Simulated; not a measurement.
Property card for InAgTe₂

InAgTe₂:
```xyz
8
Lattice="-3.2600 3.2600 6.4175 3.2600 -3.2600 6.4175 3.2600 3.2600 -6.4175" Properties=species:S:1:pos:R:3 pbc="T T T"
In     0.0000     0.0000     6.4175
In     3.2600     0.0000     3.2087
Te     1.6100     1.6300     1.6044
Te    -1.6300     1.6500     4.8131
Te     1.6500     1.6300     8.0218
Te     4.8901     1.6100    -1.6044
Ag     0.0000     0.0000     0.0000
Ag     0.0000     3.2600     3.2087
```

Space group I-42d (No. 122), chalcopyrite; conventional cell a = 6.520 Å, b = 6.520 Å, c = 12.835 Å, α = 90.00°, β = 90.00°, γ = 90.00°.

Method: r²SCAN (plane waves, PAW). Structure relaxed to zero pressure with the same functional. Other levels are named where they apply.

### Cell and energy

```json
{
 "volume_per_atom": "34.10 Å³",
 "density": "5.82 g/cm³",
 "Formation energy from the elements (no fitted shifts)": "-0.38 eV/atom"
}
```

### Electronic structure

```json
{
  "band_gap": "0.55 eV (direct)",
  "valence_band_maximum": "at Γ",
  "conduction_band_minimum": "at Γ",
  "electron_effective_mass": "0.059, 0.064, 0.064 mₑ (principal values)",
  "hole_effective_mass": "0.060, 0.52, 0.52 mₑ (principal values)",
  "HSE06 gap on the r²SCAN cell": "0.95 eV"
}
```

### Mechanics

```json
{
 "Elastic constants (relaxed ions, GPa)": "C11 = 52.9, C12 = 35.4, C13 = 36.1, C33 = 52.6, C44 = 19.9, C66 = 19.9",
 "mechanical_stability": "stable (all eigenvalues of C positive)",
 "hill_bulk_and_shear_moduli": "41.5 and 14.1 GPa",
 "Young's modulus": "38.1 GPa",
 "Poisson's ratio": "0.35",
 "debye_temperature_from_the_elastic_constants": "161 K",
 "Piezoelectric stress constants (proper, relaxed ions, C/m²)": "e14 = e25 = 0.08, e36 = 0.03"
}
```

### Phonons

```json
{
  "Highest zone-centre frequency (without LO–TO term)": "164 cm^-1",
  "zone_centre_stability": "no imaginary mode at Γ"
}
```

### Charges

```json
{
  "bader_charges": "In +0.84, Te -0.50, Ag +0.16 e"
}
```

Measured values beside these (the calculation is for a static lattice, so differences also hold thermal and zero-point effects unless the basis says static lattice):

| quantity | measured | r²SCAN | basis and source |
|---|---|---|---|
| gap (eV) | 1.04 | 0.55 (no spin–orbit coupling); HSE06 0.95 | direct or pseudo-direct at Γ; temperature not stated; as given in Arghya Ghosh, Subrata Jana, Dimple Rani et al., Physical review. B. (2024), arXiv:2401.16805 |

The r²SCAN relaxation kept the symmetry of its start. No spin polarisation was allowed. Signs of piezoelectric constants follow the polarity of the cell as given. The references are the lowest solids computed at this level, not always the standard phases. Spin–orbit coupling is left out wherever it is not named.

Potentials: the later of the program's two PAW sets.
